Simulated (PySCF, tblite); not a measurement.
# HF: changes of charge

What do calculations give for the changes of charge of HF (`F`)?

Computed with tblite 0.8.0 and PySCF 2.14.0 and routines of our own; the level stands in each step. Atoms count from 0.

**The experiment to reproduce.**

From NIST CCCBDB values in ase.data.cccbdb_ip, for the gas of FH: ionisation energy 16.12 eV (vertical); ionisation energy 16.03 eV (adiabatic).

How close the calculation comes is told below.

## 1. The starting structure

2 atoms, charge 0, multiplicity 1; geometry from: start built from the parent or by distance geometry.

## 2. Optimising the geometry with GFN2-xTB

The job: settings as JSON, then the geometry in Å.

```
{"job": {"kind": "relax", "xc": "GFN2-xTB", "basis": "xTB"}, "charge": 0, "multiplicity": 1}
F      0.504000    -0.006100    -0.005300
H     -0.498500     0.008700    -0.023000
```

Started as:

```bash
> OMP_NUM_THREADS=1 python redox_run.py task.json out
```

This one command runs all jobs of the session in turn.

Output:

```text
step      E/eV     max force
  0    -142.02207    2.539
  1    -142.12152    0.111
  2    -142.12162    0.041
  3    -142.12164    0.000
```

Relaxation path:

| step | energy from step 0 (eV) | largest force (eV/Å) |
| --- | --- | --- |
| 0 | 0.0000 | 2.5387 |
| 1 | -0.0994 | 0.1110 |
| 2 | -0.0995 | 0.0410 |
| 3 | -0.0996 | 0.0000 |

The bond:

| bond | before (Å) | after (Å) | change (Å) |
| --- | --- | --- | --- |
| F0–H1 | 1.003 | 0.932 | -0.070 |

The next job starts from the end point, and lists it.

## 3. Vibrational analysis with GFN2-xTB

The job: settings as JSON, then the geometry in Å.

```
{"job": {"kind": "ir", "xc": "GFN2-xTB", "basis": "xTB"}, "charge": 0, "multiplicity": 1}
F      0.468847    -0.005600    -0.005904
H     -0.463333     0.008136    -0.022394
```

Output:

```text
mode    cm-1     km/mol
  1    3763.5     72.00
ZPE 22.511  H(298)-E 31.187  G(298)-E -20.652 kJ/mol  S 173.87 J/(mol K)
```

Which atoms move in the most intense modes:

| cm⁻¹ | km/mol | atoms |
| --- | --- | --- |
| 3764 | 72.0 | H1 95 % |

## 4. Relaxing the molecule at PBE0-D3(BJ)/def2-SVP

The job: settings as JSON, then the geometry in Å.

```
{"job": {"xc": "PBE0", "basis": "def2-SVP", "d3": "d3bj", "grid": 1, "kind": "geom"}, "charge": 0, "multiplicity": 1}
F      0.468847    -0.005600    -0.005904
H     -0.463333     0.008136    -0.022394
```

Output:

```text
step   0  E = -100.25826600  max force = 0.013727
step   1  E = -100.25847851  max force = 0.001176
step   2  E = -100.25848107  max force = 0.000073
optimisation converged
```

Wall time 0.64 s (1 thread of Arm Neoverse V1, shared host).

Along the way:

| step | energy from step 0 (eV) | largest force component (eV/Å) |
| --- | --- | --- |
| 0 | 0.0000 | 0.7059 |
| 1 | -0.0058 | 0.0605 |
| 2 | -0.0059 | 0.0038 |

The bond:

| bond | before (Å) | after (Å) | change (Å) |
| --- | --- | --- | --- |
| F0–H1 | 0.932 | 0.920 | -0.012 |

The next job starts from the end point, and lists it.

| at the end point | value |
| --- | --- |
| point group (found at 0.08 Å tolerance) | Cinfv |
| rotational constants (GHz, main isotopes) | 623.6, 623.6 |
| dipole moment (D) | 1.86 |

## 5. Harmonic vibrations (HF): PBE0-D3(BJ)/def2-SVP

The job: settings as JSON, then the geometry in Å.

```
{"job": {"xc": "PBE0", "basis": "def2-SVP", "d3": "d3bj", "grid": 2, "kind": "hessian"}, "charge": 0, "multiplicity": 1}
F      0.447419    -0.076516     0.074813
H     -0.441905     0.079052    -0.103111
```

Output:

```text
coarse grid: 1712 points
cycle   1  E = -100.2021441063  dE = -3.788e-02  |g| = 5.269e-01  |ddm| = 1.012e+00
cycle   2  E = -100.1876790895  dE =  1.447e-02  |g| = 6.302e-01  |ddm| = 6.421e-01
cycle   3  E = -100.2479157986  dE = -6.024e-02  |g| = 1.584e-02  |ddm| = 3.380e-01
cycle   4  E = -100.2479515500  dE = -3.575e-05  |g| = 2.360e-03  |ddm| = 8.640e-03
cycle   5  E = -100.2479523423  dE = -7.923e-07  |g| = 1.316e-04  |ddm| = 1.220e-03
final grid: 16976 points
cycle   6  E = -100.2584527926  dE = -9.418e-06  |g| = 2.208e-03  |ddm| = 6.985e-03
cycle   7  E = -100.2584525625  dE =  2.301e-07  |g| = 2.576e-03  |ddm| = 2.475e-03
cycle   8  E = -100.2584535641  dE = -1.002e-06  |g| = 2.408e-05  |ddm| = 1.349e-03
cycle   9  E = -100.2584535642  dE = -1.523e-10  |g| = 3.698e-06  |ddm| = 2.522e-05
cycle  10  E = -100.2584535642  dE = -2.885e-12  |g| = 4.759e-07  |ddm| = 3.401e-06
converged SCF energy = -100.2584535642

mode    cm-1
  1    4159.4
ZPE 24.879  H(298)-E 33.555  G(298)-E -18.218 kJ/mol  S 173.65 J/(mol K)
```

Run time: 0.63 s. Hardware: 1 thread of Arm Neoverse V1, shared host.

Zero-point energy 24.88 kJ/mol (xTB gave 22.51).

## 6. Single point (HF): B3LYP-D3(BJ)/ma-def2-TZVP

Geometry: PBE0-D3(BJ)/def2-SVP.

The job: settings as JSON, then the geometry in Å.

```
{"job": {"kind": "sp", "xc": "B3LYP", "basis": "ma-def2-TZVP", "d3": "d3bj", "grid": 2}, "charge": 0, "multiplicity": 1}
F      0.447419    -0.076516     0.074813
H     -0.441905     0.079052    -0.103111
```

Output:

```text
coarse grid: 1712 points
cycle   1  E = -100.4493253919  dE = -2.214e-02  |g| = 5.276e-01  |ddm| = 6.529e-01
cycle   2  E = -100.3871176871  dE =  6.221e-02  |g| = 8.621e-01  |ddm| = 5.766e-01
cycle   3  E = -100.4933517278  dE = -1.062e-01  |g| = 2.610e-02  |ddm| = 3.390e-01
cycle   4  E = -100.4934525504  dE = -1.008e-04  |g| = 4.713e-03  |ddm| = 1.261e-02
cycle   5  E = -100.4934549734  dE = -2.423e-06  |g| = 5.333e-04  |ddm| = 1.532e-03
final grid: 16976 points
cycle   6  E = -100.4927546711  dE = -2.199e-05  |g| = 2.474e-03  |ddm| = 5.577e-03
cycle   7  E = -100.4927539206  dE =  7.505e-07  |g| = 3.398e-03  |ddm| = 2.094e-03
cycle   8  E = -100.4927554807  dE = -1.560e-06  |g| = 2.081e-04  |ddm| = 1.272e-03
cycle   9  E = -100.4927554858  dE = -5.060e-09  |g| = 1.697e-05  |ddm| = 7.572e-05
converged SCF energy = -100.4927554858
```

Wall time 0.38 s (1 thread of Arm Neoverse V1, shared host).

The fields below are evaluated on a grid from the run's orbitals.

Frontier orbitals at B3LYP/ma-def2-TZVP, with the share of their density that lies nearest to each atom:

| orbital | energy (eV) | lies on |
| --- | --- | --- |
| HOMO | -11.52 | F0 92 %; H1 8 % |
| LUMO | 0.19 | H1 75 %; F0 25 % |

ELF in a plane through or near 2 of the atoms.

Values, 10 rows by 14 columns:
```
0.00 0.00 0.00 0.00 0.00 0.00 0.00 0.00 0.00 0.00 0.00 0.00 0.00 0.00
0.00 0.00 0.00 0.00 0.00 0.00 0.00 0.01 0.02 0.01 0.00 0.00 0.00 0.00
0.00 0.00 0.00 0.00 0.00 0.01 0.03 0.10 0.18 0.14 0.04 0.00 0.00 0.00
0.00 0.00 0.00 0.00 0.09 0.20 0.25 0.47 0.67 0.57 0.23 0.03 0.00 0.00
0.00 0.00 0.00 0.08 0.51 0.80 0.84 0.79 0.81 0.82 0.44 0.06 0.00 0.00
0.00 0.00 0.00 0.13 0.57 0.92 0.96 0.69 0.52 0.81 0.47 0.07 0.00 0.00
0.00 0.00 0.00 0.02 0.32 0.52 0.55 0.68 0.84 0.74 0.34 0.05 0.00 0.00
0.00 0.00 0.00 0.00 0.01 0.04 0.09 0.23 0.40 0.33 0.12 0.01 0.00 0.00
0.00 0.00 0.00 0.00 0.00 0.00 0.01 0.06 0.10 0.08 0.02 0.00 0.00 0.00
0.00 0.00 0.00 0.00 0.00 0.00 0.00 0.00 0.00 0.00 0.00 0.00 0.00 0.00
```
The map spans 6.1 Å across and 5.2 Å up, centred on the molecule. Atoms in the plane (x, y in Å): F0 (0.5, 0.0), H1 (-0.5, 0.0).

On the surface of density 0.002 e/bohr³ the electrostatic potential runs, from the 1st to the 99th percentile, from -1.05 V near F0 to 3.53 V near H1.

## 7. Single point (HF+ (doublet)): B3LYP-D3(BJ)/ma-def2-TZVP

Geometry: PBE0-D3(BJ)/def2-SVP, that of another charge or spin state.

The job: settings as JSON, then the geometry in Å.

```
{"job": {"kind": "sp", "xc": "B3LYP", "basis": "ma-def2-TZVP", "d3": "d3bj", "grid": 2}, "charge": 1, "multiplicity": 2}
F      0.447419    -0.076516     0.074813
H     -0.441905     0.079052    -0.103111
```

Output:

```text
final grid: 16976 points
cycle   1  E = -99.7977218204  dE = -2.808e-02  |g| = 6.187e-01  |ddm| = 4.668e-01
cycle   2  E = -99.7899137388  dE =  7.808e-03  |g| = 6.213e-01  |ddm| = 4.445e-01
cycle   3  E = -99.8938029566  dE = -1.039e-01  |g| = 1.793e-02  |ddm| = 2.357e-01
cycle   4  E = -99.8939112157  dE = -1.083e-04  |g| = 1.931e-03  |ddm| = 9.400e-03
cycle   5  E = -99.8939124683  dE = -1.253e-06  |g| = 3.927e-04  |ddm| = 8.966e-04
cycle   6  E = -99.8939125528  dE = -8.447e-08  |g| = 9.022e-05  |ddm| = 2.633e-04
cycle   7  E = -99.8939125594  dE = -6.609e-09  |g| = 9.838e-06  |ddm| = 9.001e-05
converged SCF energy = -99.8939125594
```

Wall time 0.32 s (1 thread of Arm Neoverse V1, shared host).

## 8. Relaxing the molecule with GFN2-xTB

This step treats HF+ (doublet), labelled `[FH+]` (the label fixes atoms and charge, not where charge and spin sit).

The job: settings as JSON, then the geometry in Å.

```
{"job": {"kind": "relax", "xc": "GFN2-xTB", "basis": "xTB"}, "charge": 1, "multiplicity": 2}
F      0.463700    -0.082600     0.069500
H     -0.452600     0.087700    -0.126100
```

Output:

```text
step      E/eV     max force
  0    -121.61823    2.556
  1    -121.71537    0.359
  2    -121.71822    0.126
  3    -121.71866    0.011
  4    -121.71866    0.000
```

Along the way:

| step | energy from step 0 (eV) | largest force (eV/Å) |
| --- | --- | --- |
| 0 | 0.0000 | 2.5556 |
| 1 | -0.0971 | 0.3586 |
| 2 | -0.1000 | 0.1259 |
| 3 | -0.1004 | 0.0114 |
| 4 | -0.1004 | 0.0000 |

The bond:

| bond | before (Å) | after (Å) | change (Å) |
| --- | --- | --- | --- |
| F0–H1 | 0.952 | 1.044 | +0.092 |

The final coordinates are the input of the step that follows.

## 9. Harmonic vibrations with GFN2-xTB

The job: settings as JSON, then the geometry in Å.

```
{"job": {"kind": "ir", "xc": "GFN2-xTB", "basis": "xTB"}, "charge": 1, "multiplicity": 2}
F      0.507920    -0.090861     0.078982
H     -0.496892     0.095934    -0.135577
```

Output:

```text
mode    cm-1     km/mol
  1    2206.4    583.35
ZPE 13.197  H(298)-E 21.874  G(298)-E -33.964 kJ/mol  S 187.28 J/(mol K)
```

Which atoms move in the most intense modes:

| cm⁻¹ | km/mol | atoms |
| --- | --- | --- |
| 2206 | 583.4 | H1 95 % |

## 10. Relaxing the molecule at PBE0-D3(BJ)/def2-SVP

This step treats HF+ (doublet), labelled `[FH+]` (the label fixes atoms and charge, not where charge and spin sit).

The job: settings as JSON, then the geometry in Å.

```
{"job": {"xc": "PBE0", "basis": "def2-SVP", "d3": "d3bj", "grid": 1, "kind": "geom"}, "charge": 1, "multiplicity": 2}
F      0.507920    -0.090861     0.078982
H     -0.496892     0.095934    -0.135577
```

Output:

```text
step   0  E = -99.68481693  max force = 0.016420
step   1  E = -99.68519450  max force = 0.005619
step   2  E = -99.68528434  max force = 0.000780
step   3  E = -99.68528620  max force = 0.000081
optimisation converged
```

It took 0.73 s on 1 thread of Arm Neoverse V1, shared host.

Relaxation path:

| step | energy from step 0 (eV) | largest force component (eV/Å) |
| --- | --- | --- |
| 0 | 0.0000 | 0.8444 |
| 1 | -0.0103 | 0.2889 |
| 2 | -0.0127 | 0.0401 |
| 3 | -0.0128 | 0.0042 |

The bond:

| bond | before (Å) | after (Å) | change (Å) |
| --- | --- | --- | --- |
| F0–H1 | 1.044 | 1.014 | -0.030 |

The final coordinates are the input of the step that follows.

| at the end point | value |
| --- | --- |
| point group (found at 0.08 Å tolerance) | Cinfv |
| rotational constants (GHz, main isotopes) | 513.4, 513.4 |
| ⟨S²⟩ | 0.752 |

## 11. Harmonic vibrations (HF+ (doublet), [FH+]): PBE0-D3(BJ)/def2-SVP

The job: settings as JSON, then the geometry in Å.

```
{"job": {"xc": "PBE0", "basis": "def2-SVP", "d3": "d3bj", "grid": 2, "kind": "hessian"}, "charge": 1, "multiplicity": 2}
F      0.366641    -0.048402    -0.380592
H     -0.355614     0.053476     0.323997
```

Output:

```text
coarse grid: 1712 points
cycle   1  E = -99.6443061905  dE =  4.544e-01  |g| = 2.914e-01  |ddm| = 8.658e-01
cycle   2  E = -99.6621756751  dE = -1.787e-02  |g| = 1.951e-01  |ddm| = 2.778e-01
cycle   3  E = -99.6742465687  dE = -1.207e-02  |g| = 3.218e-02  |ddm| = 1.259e-01
cycle   4  E = -99.6746109243  dE = -3.644e-04  |g| = 4.353e-03  |ddm| = 2.111e-02
cycle   5  E = -99.6746210208  dE = -1.010e-05  |g| = 8.782e-04  |ddm| = 3.640e-03
cycle   6  E = -99.6746220452  dE = -1.024e-06  |g| = 1.942e-04  |ddm| = 1.477e-03
final grid: 16976 points
cycle   7  E = -99.6852822351  dE = -9.619e-06  |g| = 4.040e-04  |ddm| = 2.378e-03
cycle   8  E = -99.6852822827  dE = -4.754e-08  |g| = 1.606e-04  |ddm| = 2.887e-04
cycle   9  E = -99.6852822894  dE = -6.737e-09  |g| = 7.535e-05  |ddm| = 1.260e-04
cycle  10  E = -99.6852822913  dE = -1.921e-09  |g| = 9.572e-06  |ddm| = 4.880e-05
cycle  11  E = -99.6852822914  dE = -4.377e-11  |g| = 1.761e-06  |ddm| = 7.377e-06
converged SCF energy = -99.6852822914

mode    cm-1
  1    3029.1
ZPE 18.118  H(298)-E 26.795  G(298)-E -28.897 kJ/mol  S 186.79 J/(mol K)
```

Run time: 1.1 s. Hardware: 1 thread of Arm Neoverse V1, shared host.

Zero-point energy 18.12 kJ/mol (xTB gave 13.20).

## 12. Single point (HF): B3LYP-D3(BJ)/ma-def2-TZVP

Geometry: PBE0-D3(BJ)/def2-SVP, that of another charge or spin state.

The job: settings as JSON, then the geometry in Å.

```
{"job": {"kind": "sp", "xc": "B3LYP", "basis": "ma-def2-TZVP", "d3": "d3bj", "grid": 2}, "charge": 0, "multiplicity": 1}
F      0.366641    -0.048402    -0.380592
H     -0.355614     0.053476     0.323997
```

Output:

```text
coarse grid: 1712 points
cycle   1  E = -100.4356751382  dE = -7.180e-02  |g| = 5.372e-01  |ddm| = 6.309e-01
cycle   2  E = -100.3468445754  dE =  8.883e-02  |g| = 9.620e-01  |ddm| = 6.262e-01
cycle   3  E = -100.4849453343  dE = -1.381e-01  |g| = 2.806e-02  |ddm| = 3.802e-01
cycle   4  E = -100.4850650974  dE = -1.198e-04  |g| = 6.506e-03  |ddm| = 1.418e-02
cycle   5  E = -100.4850699741  dE = -4.877e-06  |g| = 6.959e-04  |ddm| = 2.020e-03
final grid: 16976 points
cycle   6  E = -100.4858926573  dE = -2.586e-05  |g| = 2.025e-03  |ddm| = 6.602e-03
cycle   7  E = -100.4858920416  dE =  6.157e-07  |g| = 2.791e-03  |ddm| = 1.556e-03
cycle   8  E = -100.4858931052  dE = -1.064e-06  |g| = 2.794e-04  |ddm| = 1.098e-03
cycle   9  E = -100.4858931165  dE = -1.134e-08  |g| = 1.666e-05  |ddm| = 1.052e-04
cycle  10  E = -100.4858931166  dE = -3.517e-11  |g| = 2.985e-06  |ddm| = 5.407e-06
converged SCF energy = -100.4858931166
```

It took 0.2 s on 1 thread of Arm Neoverse V1, shared host.

## 13. Single point (HF+ (doublet), [FH+]): B3LYP-D3(BJ)/ma-def2-TZVP

Geometry: PBE0-D3(BJ)/def2-SVP.

The job: settings as JSON, then the geometry in Å.

```
{"job": {"kind": "sp", "xc": "B3LYP", "basis": "ma-def2-TZVP", "d3": "d3bj", "grid": 2}, "charge": 1, "multiplicity": 2}
F      0.366641    -0.048402    -0.380592
H     -0.355614     0.053476     0.323997
```

Output:

```text
final grid: 16976 points
cycle   1  E = -99.7874941599  dE = -1.645e-02  |g| = 6.600e-01  |ddm| = 4.825e-01
cycle   2  E = -99.7556278638  dE =  3.187e-02  |g| = 7.167e-01  |ddm| = 4.970e-01
cycle   3  E = -99.9004893369  dE = -1.449e-01  |g| = 2.560e-02  |ddm| = 2.767e-01
cycle   4  E = -99.9007305405  dE = -2.412e-04  |g| = 2.915e-03  |ddm| = 1.381e-02
cycle   5  E = -99.9007335214  dE = -2.981e-06  |g| = 6.023e-04  |ddm| = 1.337e-03
cycle   6  E = -99.9007337484  dE = -2.270e-07  |g| = 1.565e-04  |ddm| = 4.245e-04
cycle   7  E = -99.9007337755  dE = -2.704e-08  |g| = 2.126e-05  |ddm| = 1.886e-04
cycle   8  E = -99.9007337760  dE = -5.766e-10  |g| = 2.140e-06  |ddm| = 3.094e-05
converged SCF energy = -99.9007337760
```

It took 0.53 s on 1 thread of Arm Neoverse V1, shared host.

## 14. Changes of charge: B3LYP-D3(BJ)/ma-def2-TZVP

This step combines the energies above: geometries from PBE0-D3(BJ)/def2-SVP, zero-point and thermal terms from PBE0-D3(BJ)/def2-SVP.

The job: settings as JSON, then the geometry in Å.

```
{"job": {"kind": "rx", "dirs": [1], "geom": {"xc": "PBE0", "basis": "def2-SVP", "d3": "d3bj", "grid": 1}, "hess": 1, "level": {"xc": "B3LYP", "basis": "ma-def2-TZVP", "d3": "d3bj"}}, "charge": 0, "multiplicity": 1}
F      0.447419    -0.076516     0.074813
H     -0.441905     0.079052    -0.103111
```

Output (the driver's rows laid out field by field):

```text
ionisation and electron attachment, B3LYP-D3(BJ)/ma-def2-TZVP // PBE0-D3(BJ)/def2-SVP

row 1
  change                  oxidation
  charge                  1
  multiplicity            2
  vertical_ev             16.2953
  vertical_s2             0.752
  formula                 FH
  smiles                  [FH+]
  kept                    yes
  pieces                  1
  point_group             Cinfv
  adiabatic_electronic_ev 16.1097
  adiabatic_ev            16.0397
  free_energy_ev          15.9991
  s2                      0.752
  bonds_moved             0 1 0.92 1.014
  spin_on                 0 F 1.022
  charge_moved            0 F 0.854; 1 H 0.146
  vertical_back_ev        15.923
  relaxation_parent_ev    0.1867
  relaxation_ion_ev       0.1856
  reorganisation_ev       0.3723
```

It took 5 s on 1 thread of Arm Neoverse V1, shared host.

Energy taken up on oxidation, or given off on reduction (eV; adiabatic with zero-point energy):

| change | product | vertical | adiabatic | free energy | reorganisation | ⟨S²⟩ |
| --- | --- | --- | --- | --- | --- | --- |
| oxidation (multiplicity 2) | [FH+] | 16.30 | 16.04 | 16.00 | 0.37 | 0.75 |

On oxidation to multiplicity 2 charge changes most on F0 (+0.85 e), H1 (+0.15 e); the spin sits on F0 (1.02); the bond F0–H1 goes from 0.920 to 1.014 Å.

## 15. Single point (HF): wavefunction

Geometry: PBE0-D3(BJ)/def2-SVP.

The job: settings as JSON, then the geometry in Å.

```
{"job": {"kind": "sp", "xc": "CCSD(T)", "basis": "aug-cc-pVTZ", "grid": 2}, "charge": 0, "multiplicity": 1}
F      0.447419    -0.076516     0.074813
H     -0.441905     0.079052    -0.103111
```

With the program's defaults for keys left out, this is: wavefunction single point, frozen core, gas phase.

Output:

```text
final grid: 16976 points
cycle   1  E = -100.0335181685  dE = -1.661e-01  |g| = 4.000e-01  |ddm| = 1.982e+00
cycle   2  E = -100.0541517110  dE = -2.063e-02  |g| = 2.352e-01  |ddm| = 6.587e-01
cycle   3  E = -100.0607873520  dE = -6.636e-03  |g| = 2.344e-02  |ddm| = 2.188e-01
cycle   4  E = -100.0609000308  dE = -1.127e-04  |g| = 6.204e-03  |ddm| = 2.903e-02
cycle   5  E = -100.0609154444  dE = -1.541e-05  |g| = 1.498e-03  |ddm| = 1.186e-02
cycle   6  E = -100.0609167620  dE = -1.318e-06  |g| = 2.369e-04  |ddm| = 4.198e-03
cycle   7  E = -100.0609167981  dE = -3.611e-08  |g| = 2.123e-05  |ddm| = 8.255e-04
cycle   8  E = -100.0609167984  dE = -2.205e-10  |g| = 2.366e-06  |ddm| = 4.897e-05
converged SCF energy = -100.0609167984
E(HF, exact integrals) = -100.0609194481
E(MP2) = -100.3408877771
E(CCSD) = -100.3420408189
E(CCSD(T)) = -100.3495761955
T1 diagnostic = 0.0102
```

Wall time 2.5 s (1 thread of Arm Neoverse V1, shared host).

## 16. Single point (HF+ (doublet)): wavefunction

Geometry: PBE0-D3(BJ)/def2-SVP, that of another charge or spin state.

The job: settings as JSON, then the geometry in Å.

```
{"job": {"kind": "sp", "xc": "CCSD(T)", "basis": "aug-cc-pVTZ", "grid": 2}, "charge": 1, "multiplicity": 2}
F      0.447419    -0.076516     0.074813
H     -0.441905     0.079052    -0.103111
```

With the program's defaults for keys left out, this is: wavefunction single point, frozen core, gas phase.

Output:

```text
final grid: 16976 points
cycle   1  E = -99.5169327479  dE = -1.062e-01  |g| = 2.963e-01  |ddm| = 9.049e-01
cycle   2  E = -99.5318214669  dE = -1.489e-02  |g| = 1.066e-01  |ddm| = 4.475e-01
cycle   3  E = -99.5343864633  dE = -2.565e-03  |g| = 9.957e-03  |ddm| = 1.159e-01
cycle   4  E = -99.5344486931  dE = -6.223e-05  |g| = 3.076e-03  |ddm| = 2.115e-02
cycle   5  E = -99.5344581162  dE = -9.423e-06  |g| = 8.358e-04  |ddm| = 9.673e-03
cycle   6  E = -99.5344589735  dE = -8.574e-07  |g| = 2.164e-04  |ddm| = 3.037e-03
cycle   7  E = -99.5344590305  dE = -5.697e-08  |g| = 4.664e-05  |ddm| = 8.230e-04
cycle   8  E = -99.5344590325  dE = -2.014e-09  |g| = 8.534e-06  |ddm| = 1.639e-04
converged SCF energy = -99.5344590325
E(HF, exact integrals) = -99.5344605916
E(MP2) = -99.7392680246
E(CCSD) = -99.7521511103
E(CCSD(T)) = -99.7562562411
T1 diagnostic = 0.0091
```

Wall time 10 s (1 thread of Arm Neoverse V1, shared host); peak memory 1.2 GiB.

## 17. Single point (HF): wavefunction

Geometry: PBE0-D3(BJ)/def2-SVP, that of another charge or spin state.

The job: settings as JSON, then the geometry in Å.

```
{"job": {"kind": "sp", "xc": "CCSD(T)", "basis": "aug-cc-pVTZ", "grid": 2}, "charge": 0, "multiplicity": 1}
F      0.366641    -0.048402    -0.380592
H     -0.355614     0.053476     0.323997
```

Level: wavefunction single point, frozen core, gas phase.

Output:

```text
final grid: 16976 points
cycle   1  E = -100.0153985519  dE = -2.467e-01  |g| = 4.198e-01  |ddm| = 1.867e+00
cycle   2  E = -100.0386718494  dE = -2.327e-02  |g| = 2.757e-01  |ddm| = 6.666e-01
cycle   3  E = -100.0480867593  dE = -9.415e-03  |g| = 2.547e-02  |ddm| = 2.454e-01
cycle   4  E = -100.0482809988  dE = -1.942e-04  |g| = 8.854e-03  |ddm| = 3.533e-02
cycle   5  E = -100.0483184952  dE = -3.750e-05  |g| = 2.119e-03  |ddm| = 1.821e-02
cycle   6  E = -100.0483215588  dE = -3.064e-06  |g| = 3.222e-04  |ddm| = 6.160e-03
cycle   7  E = -100.0483216255  dE = -6.676e-08  |g| = 2.482e-05  |ddm| = 9.770e-04
cycle   8  E = -100.0483216258  dE = -2.610e-10  |g| = 2.691e-06  |ddm| = 4.771e-05
converged SCF energy = -100.0483216258
E(HF, exact integrals) = -100.0483282304
E(MP2) = -100.3333172763
E(CCSD) = -100.3337546762
E(CCSD(T)) = -100.3418801961
T1 diagnostic = 0.0113
```

Wall time 2.4 s (1 thread of Arm Neoverse V1, shared host).

## 18. Single point (HF+ (doublet), [FH+]): wavefunction

Geometry: PBE0-D3(BJ)/def2-SVP.

The job: settings as JSON, then the geometry in Å.

```
{"job": {"kind": "sp", "xc": "CCSD(T)", "basis": "aug-cc-pVTZ", "grid": 2}, "charge": 1, "multiplicity": 2}
F      0.366641    -0.048402    -0.380592
H     -0.355614     0.053476     0.323997
```

With the program's defaults for keys left out, this is: wavefunction single point, frozen core, gas phase.

Output:

```text
final grid: 16976 points
cycle   1  E = -99.5165569882  dE = -1.093e-01  |g| = 3.156e-01  |ddm| = 9.091e-01
cycle   2  E = -99.5335291086  dE = -1.697e-02  |g| = 1.198e-01  |ddm| = 4.730e-01
cycle   3  E = -99.5368606157  dE = -3.332e-03  |g| = 1.073e-02  |ddm| = 1.289e-01
cycle   4  E = -99.5369407287  dE = -8.011e-05  |g| = 3.794e-03  |ddm| = 2.164e-02
cycle   5  E = -99.5369586442  dE = -1.792e-05  |g| = 1.244e-03  |ddm| = 1.228e-02
cycle   6  E = -99.5369611118  dE = -2.468e-06  |g| = 3.357e-04  |ddm| = 5.061e-03
cycle   7  E = -99.5369612822  dE = -1.704e-07  |g| = 7.018e-05  |ddm| = 1.419e-03
cycle   8  E = -99.5369612872  dE = -5.080e-09  |g| = 1.286e-05  |ddm| = 2.536e-04
converged SCF energy = -99.5369612872
E(HF, exact integrals) = -99.5369652236
E(MP2) = -99.7444581052
E(CCSD) = -99.7572484895
E(CCSD(T)) = -99.7616644647
T1 diagnostic = 0.0106
```

Run time: 9.2 s. Hardware: 1 thread of Arm Neoverse V1, shared host; peak memory 1.2 GiB.

(Part 1 of 2 ends here.)
